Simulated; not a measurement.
**Question.** Al (fcc (Cu type), Fm-3m) is relaxed with plane-wave PAW r²SCAN. What lattice parameters of the conventional cell result?

**Answer.** a = 3.992 Å.

Measured, for comparison: a (Å) 4.018 [static lattice; 0 K; as given in Daniel Mejia-Rodriguez, S. B. Trickey, Physical review. B. (2018), arXiv:1807.09216] against 3.992. The calculation is for a static lattice.

The r²SCAN relaxation kept the symmetry of its start.

Potentials: the later of the program's two PAW sets.
